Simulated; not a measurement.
# CH₂Al (quartet): one geometry, many settings at distance Al1–C2 = 2.632 Å

What do other methods and options give for CH₂Al (quartet) at this geometry, and how long do they take?

Computed with an electronic-structure code, Gaussian basis. Level: the settings change from run to run.

18 further runs of the same task are left out: 15 that didn't finish, 3 set aside as unsound or not needed.

### 1 The system

The geometry derives from a PBE0/def2-TZVP stationary point (not a proven minimum). One bond is set to the value named and the two fragments are kept rigid.

4 atoms, charge 0, spin multiplicity 4.

Atoms are counted from 1 here; the program's logs count them from 0.

Bond lengths: Al1–H3 1.580 Å, Al1–H4 1.580 Å. Angles: H3–Al1–H4 124.6°.

### 2 NEVPT2(9,8)/6-31G

in.yaml reads:

```yaml
crystal:
  periodic: [false, false, false]
  atoms:
    - {symbol: Al, position_ang: [0.000000, 0.000000, 0.734746]}
    - {symbol: C, position_ang: [0.000000, 0.000000, -1.897254]}
    - {symbol: H, position_ang: [0.000000, 1.398998, 1.469720]}
    - {symbol: H, position_ang: [0.000000, -1.398998, 1.469720]}
basis:
  gaussian: {orbitals: 6-31G, point_charges: [{charge: 1.00, position_ang: [4.301, 0.125, -0.557]}]}
magnetization: {spin_polarized: false, initial_magnetization: 3}
correlation: {method: sc_nevpt2, electrons: outside_noble_gas, active_space: {window: {electrons: 9, orbitals: 8}}}
```

The run is started by

```sh
$ dft run in.yaml --threads 1 --pin off --events-out ev --progress --plain --max-ram 2393MiB
```

Log:

```text
Functional definition: HF
  name "HF"
  cite "Fock, Z. Phys. 61, 126 (1930) doi:10.1007/BF01340294"
  parent pbe
  exchange = exact_x
  correlation = 0
329 factors; integrals over basis functions are off by at most 1.5e-4 eV
mean field evaluation 1: about -7637.0342 eV, gradient 8.2e0 eV
mean field evaluation 2: about -7637.0611 eV, gradient 8.2e0 eV
mean field evaluation 4: about -7638.0943 eV, gradient 2.3e0 eV
mean field evaluation 8: about -7638.2224 eV, gradient 3.2e-1 eV
mean field evaluation 16: about -7638.2282 eV, gradient 2.8e-6 eV
mean field -7638.22818485 eV, -280.6997084162 hartree, gradient 2.8e-6 eV, S^2 3.750000; 0 other end points of the search recorded, 0 dependent functions left out
reference -7638.22818485 eV, -280.6997084162 hartree; 12, 9 occupied and 14, 17 virtual orbitals, 329 factors
state -7639.23299643 eV, -280.7366345607 hartree
state -7639.23299643 eV, -280.7366345607 hartree; corrected -7640.32427318 eV, -280.7767382416 hartree
state -7639.23233084 eV, -280.7366101008 hartree
state -7639.23233084 eV, -280.7366101008 hartree; corrected -7640.32383680 eV, -280.7767222048 hartree
state -7639.23299643 eV, -280.7366345607 hartree; corrected -7640.32427318 eV, -280.7767382416 hartree
state -7639.07091755 eV, -280.7306782717 hartree
state -7639.07091755 eV, -280.7306782717 hartree; corrected -7640.26279233 eV, -280.7744788621 hartree
state -7639.23299643 eV, -280.7366345607 hartree; corrected -7640.32427318 eV, -280.7767382416 hartree
Total energy: -7640.32427318 eV, -280.7767382416 hartree
```

Run time: 10 s. Hardware: 1 thread of Arm Neoverse N1, shared host.

From the report: 1,568 determinants; active occupations 2.00, 1.97, 1.96, 1.00, 1.00, 1.00, 0.05, 0.02.

### 3 CISD/def2-SVPD

in.yaml reads:

```yaml
crystal:
  periodic: [false, false, false]
  atoms:
    - {symbol: Al, position_ang: [0.000000, 0.000000, 0.734746]}
    - {symbol: C, position_ang: [0.000000, 0.000000, -1.897254]}
    - {symbol: H, position_ang: [0.000000, 1.398998, 1.469720]}
    - {symbol: H, position_ang: [0.000000, -1.398998, 1.469720]}
basis:
  gaussian: {orbitals: def2-SVPD}
magnetization: {spin_polarized: false, initial_magnetization: 3}
correlation: {active_space: {ras: {orbitals: [3, 3, 48], electrons: 9, max_holes: 2, max_particles: 2}, fixed_orbitals: true}}
```

The command is unchanged.

Log:

```text
Functional definition: HF
  name "HF"
  cite "Fock, Z. Phys. 61, 126 (1930) doi:10.1007/BF01340294"
  parent pbe
  exchange = exact_x
  correlation = 0
572 factors; integrals over basis functions are off by at most 1.0e-3 eV
mean field evaluation 1: about -7635.3128 eV, gradient 9.8e0 eV
mean field evaluation 2: about -7635.3191 eV, gradient 9.8e0 eV
mean field evaluation 4: about -7636.4679 eV, gradient 2.1e0 eV
mean field evaluation 8: about -7636.5707 eV, gradient 5.9e-1 eV
mean field evaluation 16: about -7636.5902 eV, gradient 2.9e-6 eV
mean field -7636.59024983 eV, -280.6395154144 hartree, gradient 3.0e-6 eV, S^2 3.750000; 0 other end points of the search recorded, 0 dependent functions left out
reference -7636.59024983 eV, -280.6395154144 hartree; 12, 9 occupied and 48, 51 virtual orbitals, 572 factors
state -7640.97497505 eV, -280.8006510944 hartree
Total energy: -7640.97497505 eV, -280.8006510944 hartree
```

Wall time 23 s (1 thread of Arm Neoverse N1, shared host).

From the report: 72,159 determinants.

### 4 MP2 on UHF/6-31G

in.yaml reads:

```yaml
crystal:
  periodic: [false, false, false]
  atoms:
    - {symbol: Al, position_ang: [0.000000, 0.000000, 0.734746]}
    - {symbol: C, position_ang: [0.000000, 0.000000, -1.897254]}
    - {symbol: H, position_ang: [0.000000, 1.398998, 1.469720]}
    - {symbol: H, position_ang: [0.000000, -1.398998, 1.469720]}
basis:
  gaussian: {orbitals: 6-31G}
magnetization: {spin_polarized: true, initial_magnetization: 3}
correlation: {method: mp2, electrons: all}
output: {forces: true}
```

The command is unchanged.

Log, shortened:

```text
Functional definition: HF
  name "HF"
  cite "Fock, Z. Phys. 61, 126 (1930) doi:10.1007/BF01340294"
  parent pbe
[...]
329 factors; integrals over basis functions are off by at most 1.5e-4 eV
[...]
mean field -7638.40428821 eV, -280.7061800955 hartree, gradient 6.4e-6 eV, S^2 3.758698; 0 other end points of the search recorded, 0 dependent functions left out
reference -7638.40428821 eV, -280.7061800955 hartree; 12, 9 occupied and 14, 17 virtual orbitals, 329 factors
second order -1.91690426 eV of doubles, -0.00000000 eV of singles
[...]
Total energy: -7640.32119247 eV, -280.7766250277 hartree
Atom 0 at     0.000000     0.000000     0.734746 Å, force    -0.000000     0.000000    -2.674451 eV/Å
Atom 1 at     0.000000     0.000000    -1.897254 Å, force     0.000000     0.000000     2.699361 eV/Å
Atom 2 at     0.000000     1.398998     1.469720 Å, force     0.000000     0.313878    -0.012455 eV/Å
Atom 3 at     0.000000    -1.398998     1.469720 Å, force     0.000000    -0.313878    -0.012455 eV/Å
Dipole moment:    -0.000000    -0.000000     0.644774 e Å
```

It took 0.51 s on 1 thread of Arm Neoverse N1, shared host.

From the report: ⟨S²⟩ of the determinant 3.759 (pure quartet: 3.75).

### 5 CCSDT(Q) on ROHF/6-31G

Changes to in.yaml since step 4:

```diff
@@ -8,5 +8,5 @@
 basis:
-  gaussian: {orbitals: 6-31G}
-magnetization: {spin_polarized: true, initial_magnetization: 3}
-correlation: {method: mp2, electrons: all}
-output: {forces: true}
+  gaussian: {orbitals: 6-31G, point_charges: [{charge: 0.50, position_ang: [4.189, -0.008, 0.327]}]}
+magnetization: {spin_polarized: false, initial_magnetization: 3}
+hamiltonian: {pseudopotentials: {relativity: none}}
+correlation: {method: ccsdt_q, electrons: outside_noble_gas}
```

Same command.

Log, shortened:

```text
Functional definition: HF
  name "HF"
  cite "Fock, Z. Phys. 61, 126 (1930) doi:10.1007/BF01340294"
  parent pbe
[...]
571 factors; integrals over basis functions are off by at most 9.2e-8 eV
[...]
mean field -7638.18732262 eV, -280.6982067569 hartree, gradient 2.1e-6 eV, S^2 3.750000; 1 other end points of the search recorded, 0 dependent functions left out
determinant -7638.18732262 eV, -280.6982067569 hartree, with singles and doubles -7640.82602352 eV, -280.7951772266 hartree
determinant -7636.11648542 eV, -280.6221048934 hartree, with singles and doubles -7638.63476126 eV, -280.7146498237 hartree
6 core orbitals not correlated: weight in the atoms' cores, before any rotation towards them, 1.000 or more for the frozen orbitals, at most 0.000 for the correlated occupied ones
reference -7638.18732262 eV, -280.6982067569 hartree; 6, 3 occupied and 14, 17 virtual orbitals, 571 factors
second order -1.86438178 eV of doubles, -0.03723755 eV of singles
cycle   1  -2.34245551 eV  change   -4.4e-1 eV  update   7.8e-2
[...]
cycle  18  -2.73537859 eV  change   -4.9e-7 eV  update   1.1e-6
perturbative correction -0.00490823 eV, -0.0001803741 hartree
Total energy: -7640.92760944 eV, -280.7989104400 hartree
```

Wall time 3.6 s (1 thread of Arm Neoverse N1, shared host).

From the report: correlation -2.7403 eV; T1 0.034; largest double amplitude 0.09.

### 6 CASSCF(7,8)/6-31G

in.yaml reads:

```yaml
crystal:
  periodic: [false, false, false]
  atoms:
    - {symbol: Al, position_ang: [0.000000, 0.000000, 0.734746]}
    - {symbol: C, position_ang: [0.000000, 0.000000, -1.897254]}
    - {symbol: H, position_ang: [0.000000, 1.398998, 1.469720]}
    - {symbol: H, position_ang: [0.000000, -1.398998, 1.469720]}
basis:
  gaussian: {orbitals: 6-31G}
magnetization: {spin_polarized: false, initial_magnetization: 3}
correlation: {active_space: {window: {electrons: 7, orbitals: 8}, states: [{multiplicity: 4, weights: [1, 1]}, {multiplicity: 6, weights: [1]}], root: 0}}
accuracy: high
output: {forces: true}
```

The command is unchanged.

Log, shortened:

```text
Functional definition: HF
  name "HF"
  cite "Fock, Z. Phys. 61, 126 (1930) doi:10.1007/BF01340294"
  parent pbe
[...]
595 factors; integrals over basis functions are off by at most 3.7e-9 eV
[...]
mean field -7638.34068008 eV, -280.7038425395 hartree, gradient 2.0e-8 eV, S^2 3.750000; 0 other end points of the search recorded, 0 dependent functions left out
reference -7638.34068008 eV, -280.7038425395 hartree; 12, 9 occupied and 14, 17 virtual orbitals, 595 factors
state -7639.34233802 eV, -280.7406527900 hartree
state -7636.94807865 eV, -280.6526653810 hartree
state -7633.66721068 eV, -280.5320957071 hartree
[...]
WARN: the results are in doubt because the forces break the atoms' symmetry
Total energy: -7639.34233802 eV, -280.7406527900 hartree
Atom 0 at     0.000000     0.000000     0.734746 Å, force     0.000000     0.444252    -2.639419 eV/Å
Atom 1 at     0.000000     0.000000    -1.897254 Å, force    -0.000000    -0.020045     2.384083 eV/Å
Atom 2 at     0.000000     1.398998     1.469720 Å, force    -0.000000     0.163865     0.035094 eV/Å
Atom 3 at     0.000000    -1.398998     1.469720 Å, force    -0.000000    -0.588072     0.220242 eV/Å
Dipole moment:    -0.000000    -0.060392     0.438292 e Å
In doubt: the forces break the atoms' symmetry
```

Run time: 12 s. Hardware: 1 thread of Arm Neoverse N1, shared host.

From the report: 1,568 determinants; active occupations (of the averaged states) 1.95, 1.63, 0.99, 0.96, 0.68, 0.67, 0.09, 0.02. Mind the lines of doubt at the end of the log.

### 7 The runs in one table

 † marks a result that the program doubts.

```tsv
level	correlated	functions	energy (eV)	time
NEVPT2(9,8)/6-31G (beside a point charge)	outside noble gas	26	-7640.3243	10 s
CISD/def2-SVPD	valence	60	-7640.9750	23 s
MP2 on UHF/6-31G	all	26	-7640.3212	0.51 s
CCSDT(Q) on ROHF/6-31G (beside a point charge)	outside noble gas	26	-7640.9276	3.6 s
CASSCF(7,8)/6-31G (lowest root of an average) †		26	-7639.3423	12 s
```

### 8 Summary of results

| quantity | value |
| --- | --- |
| runs | 5 |
| quickest | MP2 on UHF/6-31G, 0.51 s |
| slowest | CISD/def2-SVPD, 23 s |

What this shows: Total energies in different bases, with other cores or another treatment of relativity can't be set against each other. CISD/def2-SVPD took 44 times as long as MP2 on UHF/6-31G; the jobs differ in more than the method.
